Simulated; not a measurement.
According to PBEsol in a plane-wave PAW code, BaTiO3 in the tetragonal phase (P4mm; Ti on 1b, Ba on 1a, O on 1b, O on 2c) relaxes to a = 3.955 Å, c = 4.045 Å. Ba has 12 nearest neighbours from 2.77 Å (cuboctahedral). Against the elements it lies at -307 kJ/mol-atom, with no fitted shifts.

It is gapped at this level: 1.85 eV (indirect). The valence maximum lies at A and the conduction minimum at Γ. The screened hybrid HSE06 puts the gap at 3.33 eV. Gap from PBEsol with spin–orbit coupling: 1.85 eV. The electron mass is 0.40, 0.40, 7.5 mₑ (principal values). The hole mass is 0.80, 0.80, 21 mₑ (principal values).

The bulk modulus is 122 GPa. Perturbation theory gives ε∞ = 6.44 (xx = yy), 5.73 (zz). Born charges are Ti +6.60, Ba +2.79, O -3.24 to -2.91 e.

Measured, for comparison: gap (eV) 3.26 [optical gap; temperature not stated; as given in Jiangang He, Cesare Franchini, Journal of Physics Condensed Matter (2017), arXiv:1706.08159] against 1.85 (1.85 with spin–orbit coupling); HSE06 3.33. The calculation is for a static lattice.

The PBEsol relaxation kept the symmetry of its start. No spin polarisation was allowed. The references are the lowest solids computed at this level, not always the standard phases (solids in place of the gases). Spin–orbit coupling is left out wherever it is not named.

Potentials: the later of the program's two PAW sets.
